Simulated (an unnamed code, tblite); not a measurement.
Ladder of methods for the lattice parameter a of zinc-blende CdSe

Reference value: 6.077 Å (measured, room temperature, not corrected to a static lattice, our sources range from 6.052 to 6.084; as tabulated in arXiv:1206.3780).

| level (code) | value (Å) | difference (%) |
|---|---|---|
| IPEA1-xTB (tblite) | 5.972 | -1.73 |
| LDA (unnamed code) | 6.008 | -1.14 |
| PBE (unnamed code) | 6.196 | +1.96 |
| PBE-D4 (unnamed code) | 6.112 | +0.58 |
| Hartree–Fock (unnamed code) | 6.300 | +3.67 |

Leaving aside IPEA1-xTB (doubt noted below): The reference is not for a static lattice or low temperature, so close values are not ranked against it. Off by more than 1.25 %, or 1.75 % on the side where a correction would as a rule narrow the miss (bounds picked here): Hartree–Fock (+3.67 %), PBE (+1.96 %).

The reference isn't brought to a static lattice, while the calculations are for one, so the differences are not the levels' errors alone. A static lattice is as a rule a little smaller than the measured one.  IPEA1-xTB: this parameter set was refitted to ionisation energies, not structures. IPEA1-xTB: the run uses a supercell at the zone centre in place of a k mesh. Hartree–Fock: the cell's volume is over a tenth larger than the measured one, in the same zinc-blende structure. Cutoffs and k meshes differ between the levels. The unnamed code's density-functional and Hartree–Fock values are scalar-relativistic unless marked +SOC, with PAW data made under PBE.

Differences are worked out from the printed values.

The unnamed code is a first-principles code.
